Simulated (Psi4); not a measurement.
**CH4O (methanol) at B3LYP/def2-TZVP**

Aim: the energy change on altering one bond length of CH4O (methanol) at B3LYP/def2-TZVP, from 2 runs. 

The results are computed with Psi4 1.11.

1 further run of the same task is left out (it didn't finish).

**The experiment to reproduce.**

NIST CCCBDB quotes, for the gas: dipole moment 1.7 D.

How close the calculation comes is told below.

## (1) The system as given

CH4O: 6 atoms, total charge 0, spin state singlet. SMILES: `CO`. Geometry: relaxed at PBE0-D4/def2-TZVP.

Bond lengths: C1–O2 1.409 Å, C1–H3 1.090 Å, C1–H4 1.097 Å, C1–H5 1.097 Å, O2–H6 0.959 Å. Angles: C1–O2–H6 108.5°, O2–C1–H3 107.0°, O2–C1–H4 112.4°, O2–C1–H5 112.4°, H3–C1–H4 108.1°, H3–C1–H5 108.1°, H4–C1–H5 108.6°.

## (2) Energy and forces at B3LYP/def2-TZVP

File input.inp:

```
memory 1600 MB

molecule {
  0 1
  C     -0.16705179    -0.39192920    -0.52099749
  O     -0.31180481     0.59809832     1.94660688
  H     -1.63404618    -1.83001078    -0.68200216
  H      1.66069132    -1.29181678    -0.90555676
  H     -0.51532831     1.04766416    -1.97174024
  H      0.96772875     1.86799427     2.13368977
  units au
  symmetry c1
  no_reorient
  no_com
}

set {
  reference rks
  puream true
  e_convergence 1e-09
  d_convergence 1e-08
  scf_type pk
  dft_radial_points 99
  dft_spherical_points 590
}

E, wfn = gradient("b3lyp/def2-TZVP", return_wfn=True)
oeprop(wfn, "MAYER_INDICES", "DIPOLE", "MULLIKEN_CHARGES")
```

On the command line:

```sh
psi4 input.inp input.out -n 1
```

input.out:

```text
[...]
  Running in c1 symmetry.
[...]
  Nuclear repulsion =   40.458002640286594
[...]
  Multiplicity = 1
[...]
  Nalpha       = 9
  Nbeta        = 9
[...]
    Number of basis functions: 86
[...]
   @RKS iter   1:  -115.53939411186370   -2.56104e-01   8.64676e-03 ADIIS/DIIS
[...]
   @RKS iter  10:  -115.77558343814979   -1.22213e-12   2.98937e-09 DIIS
[...]
    Orbital Energies [Eh]
    ---------------------
    Doubly Occupied:
       1A    -19.125636     2A    -10.212906     3A     -1.025437
       4A     -0.685689     5A     -0.514246     6A     -0.443964
       7A     -0.431011     8A     -0.341200     9A     -0.280834
[...]
  @RKS Final Energy:  -115.77558343814979
   => Energetics <=
    Nuclear Repulsion Energy =             40.4580026402865940
    One-Electron Energy =                -237.3184582668589542
    Two-Electron Energy =                  93.6484498743322575
    DFT Exchange-Correlation Energy =     -12.5635776859096868
    Empirical Dispersion Energy =           0.0000000000000000
    VV10 Nonlocal Energy =                  0.0000000000000000
    Total Energy =                       -115.7755834381497948
[...]
  -Total Gradient:
     Atom            X                  Y                   Z
    ------   -----------------  -----------------  -----------------
       1        0.000353776466     0.003445343262     0.006827916809
       2        0.001727969567    -0.000811913742    -0.005335240097
       3       -0.000342857060    -0.000323615422     0.000015500414
       4        0.000286042738    -0.000199519233    -0.000019412377
       5       -0.000125061281     0.000242699049    -0.000217615979
       6       -0.001899668508    -0.002352906114    -0.001271388450
[...]
 Multipole Moments:
 ------------------------------------------------------------------------------------
     Multipole            Electronic (a.u.)      Nuclear  (a.u.)        Total (a.u.)
 ------------------------------------------------------------------------------------
 L = 1.  Multiply by 2.5417464519 to convert [e a0] to [Debye]
 Dipole X            :          3.4629174           -3.0177036            0.4452138
 Dipole Y            :         -2.0158182            2.2270422            0.2112241
 Dipole Z            :        -11.4620161           11.0212607           -0.4407554
 Magnitude           :                                                    0.6611326
[...]
  Mulliken Charges: (a.u.)
   Center  Symbol    Alpha    Beta     Spin     Total
       1     C     3.07079  3.07079  0.00000 -0.14158
       2     O     4.23163  4.23163  0.00000 -0.46326
       3     H     0.44281  0.44281  0.00000  0.11438
       4     H     0.45211  0.45211  0.00000  0.09577
       5     H     0.45212  0.45212  0.00000  0.09576
       6     H     0.35054  0.35054  0.00000  0.29892
   Total alpha =  9.00000, Total beta =  9.00000, Total charge =  0.00000
  Mayer Bond Indices:
[...]
```

It took 32 s on 1 thread of Intel Xeon Platinum 8259CL at 2.50GHz (Skylake/Cascade Lake), shared host; peak memory 0.73 GiB.

## (3) The distorted shape

File ch4o.in:

```
memory 1.6 GB

molecule mol {
  0 1
  C
  O 1 1.409061
  H 1 1.090423 2 107.04901
  H 1 1.097112 3 108.07198 2 121.29757
  H 1 1.097119 3 108.07886 4 117.4041
  H 2 1.2468 1 108.52951 3 179.8684
  symmetry c1
}

set globals {
  basis                def2-TZVP
  puream               true
  e_convergence        1e-09
  d_convergence        1e-08
  scf_type             pk
  dft_radial_points    99
  dft_spherical_points 590
}

gradient("b3lyp")
```

On the command line:

```sh
psi4 ch4o.in ch4o.out -n 1
```

ch4o.out:

```text
[...]
  Running in c1 symmetry.
[...]
  Nuclear repulsion =   39.232302295224123
[...]
  Multiplicity = 1
[...]
  Nalpha       = 9
  Nbeta        = 9
[...]
    Number of basis functions: 86
[...]
   @RKS iter   1:  -115.46717024362404   -2.99750e-01   8.80175e-03 DIIS/ADIIS
[...]
   @RKS iter  10:  -115.73401678540893   -3.71756e-11   5.68679e-09 DIIS
[...]
    Orbital Energies [Eh]
    ---------------------
    Doubly Occupied:
       1A    -19.144199     2A    -10.211310     3A     -0.990537
       4A     -0.666862     5A     -0.483412     6A     -0.440954
       7A     -0.424791     8A     -0.331769     9A     -0.274292
[...]
  @RKS Final Energy:  -115.73401678540893
   => Energetics <=
    Nuclear Repulsion Energy =             39.2323022952241232
    One-Electron Energy =                -235.0269785655151509
    Two-Electron Energy =                  92.5402487601001695
    DFT Exchange-Correlation Energy =     -12.4795892752180659
    Empirical Dispersion Energy =           0.0000000000000000
    VV10 Nonlocal Energy =                  0.0000000000000000
    Total Energy =                       -115.7340167854089259
[...]
 Multipole Moments:
 ------------------------------------------------------------------------------------
     Multipole            Electronic (a.u.)      Nuclear  (a.u.)        Total (a.u.)
 ------------------------------------------------------------------------------------
 L = 1.  Multiply by 2.5417464519 to convert [e a0] to [Debye]
 Dipole X            :          0.0007099           -0.0022545           -0.0015446
 Dipole Y            :          0.3202195           -0.9080044           -0.5877849
 Dipole Z            :          1.7554472           -2.1036259           -0.3481787
 Magnitude           :                                                    0.6831705
[...]
  -Total Gradient:
     Atom            X                  Y                   Z
    ------   -----------------  -----------------  -----------------
       1        0.000014860800     0.007355054010     0.006225084755
       2        0.000252836212     0.101585475705    -0.043794236230
       3       -0.000008095039    -0.001471935089    -0.001847848484
       4       -0.000529928708    -0.000623243083     0.000627535800
       5        0.000527592807    -0.000613949724     0.000626493046
       6       -0.000257264285    -0.106232697933     0.038164691435
[...]
```

Wall time 47 s (1 thread of Intel Xeon Platinum 8259CL at 2.50GHz (Skylake/Cascade Lake), shared host); peak memory 0.72 GiB.

## (4) What came out

Level: B3LYP/def2-TZVP.

| quantity | value |
| --- | --- |
| first shape: total energy | -115.77558 Eh |
| first shape: dipole moment | 1.68 D |
| first shape: HOMO energy | -7.64 eV |
| first shape: LUMO energy | 0.70 eV |
| first shape: HOMO–LUMO gap | 8.34 eV |
| first shape: largest force on an atom | 0.394 eV/Å |
| distorted shape: total energy | -115.73402 Eh |
| distorted shape: dipole moment | 1.74 D |
| distorted shape: HOMO energy | -7.46 eV |
| distorted shape: LUMO energy | -0.86 eV |
| distorted shape: HOMO–LUMO gap | 6.60 eV |
| distorted shape: largest force on an atom | 5.805 eV/Å |
| energy change with the O2–H6 bond stretched from 0.959 to 1.247 Å | 1.131 eV |

**Reading.** With the O2–H6 bond stretched from 0.959 to 1.247 Å the energy rises by 1.13 eV (26 kcal/mol). The first shape isn't relaxed at this level, so the change isn't measured from a minimum. The largest force (first shape) is 0.39 eV/Å: the shape isn't a stationary point for this species at this level. Mulliken charges (first shape) run from -0.46 on O2 to +0.30 on H6; they depend strongly on the basis. The measured dipole moment is 1.70 D (NIST CCCBDB); the computed value is 0.02 D (1.2 %) too low.
